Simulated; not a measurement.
System: Al₂Se₃ (Cc, No. 9). Method: PBEsol (PAW).

Numerical settings: plane-wave cutoff 500 eV, 8×8×6 k mesh (along the axes of the cell as run), gaussian smearing 0.02 eV, scalar-relativistic PAW data made under PBE.

Cell (relaxed at this level):

```xyz
10
Lattice="5.8342 -3.3507 -0.0046 5.8342 3.3507 -0.0046 -3.7702 0.0000 6.2789" Properties=species:S:1:pos:R:3 pbc="T T T"
Al     2.0645    -0.6418     5.4717
Al     3.9495     0.6418     2.3323
Al     6.0017    -0.4455     5.5463
Al     7.8868     0.4455     2.4069
Se     5.8729    -2.7874     0.0736
Se     3.9878     2.7874     3.2130
Se     0.0491     0.5422     6.1826
Se     1.9342    -0.5422     3.0432
Se     3.9628     0.6726     6.2459
Se     5.8479    -0.6726     3.1065
```

### Question
Predict the band gap.

### Answer

* **band gap**: 1.83 eV (on the SCF k mesh)

Measured, for comparison: band gap 3.1 eV (temperature not stated, no zero-point or thermal correction, compiled measured gap; kind and temperature not stated; as tabulated in Kothakonda et al. (2022), arXiv:2208.02841).

Spin–orbit coupling is not included.

Static lattice: no zero-point or thermal effects.

The result took around 12 core-minutes (rough).
